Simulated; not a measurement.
System: chalcopyrite AgGaS2. Method: PBEsol (PAW).

Numerical settings: plane-wave cutoff 520 eV, 8×8×8 k mesh, Fermi–Dirac smearing 0.01 eV, no spin polarisation, scalar-relativistic PAW data made under PBE.

Shape and atoms are relaxed at each volume.

Pressure at four volumes; x = ln(V/20.956 Å³). One pressure is withheld.

```json
[
 {"V (Å³/atom)": "20.118", "x": "-0.0408", "P (GPa)": "?"},
 {"V (Å³/atom)": "20.537", "x": "-0.0202", "P (GPa)": "1.53"},
 {"V (Å³/atom)": "20.956", "x": "0.0000", "P (GPa)": "0.00"},
 {"V (Å³/atom)": "21.794", "x": "0.0392", "P (GPa)": "-2.58"}
]
```

Question: Pass a parabola P(x) through the three rows shown, estimate the bulk modulus and its pressure derivative near zero pressure, and predict the withheld pressure.

Answer: Slopes between the rows: (0.00 − (1.53))/(0.0000 − (-0.0202)) = -75.74 and (-2.58 − (0.00))/(0.0392 − (0.0000)) = -65.82 GPa. Their difference over the span 0.0594 is c = 9.92/0.0594 = 167.0 GPa, so P(x) = 1.53 + (-75.74)(x − (-0.0202)) + 167.0 (x − (-0.0202))(x − (0.0000)). At the middle row B = −dP/dx = −[-75.74 + 167.0 × 0.0202] = 72.4 GPa, and B′ = dB/dP = 2c/B = 4.6. At x = -0.0408 the parabola gives 3.23 GPa; the run gives 3.26 GPa. The Birch–Murnaghan fit to the energies at all volumes has B0 = 72.3 GPa and B′ = 4.8.

Measured, for comparison: bulk modulus 67 GPa (temperature not stated, no zero-point or thermal correction, our sources range from 60.0 to 72.2; as tabulated in Toher et al. (2017), arXiv:1611.05714). Computed (rounded) less measured: bulk modulus not scored (sources differ). A static lattice is as a rule a little smaller and stiffer than an uncorrected measurement, which can account for part of this.

Note: the bulk modulus comes from volumes at which shape and atoms were relaxed.
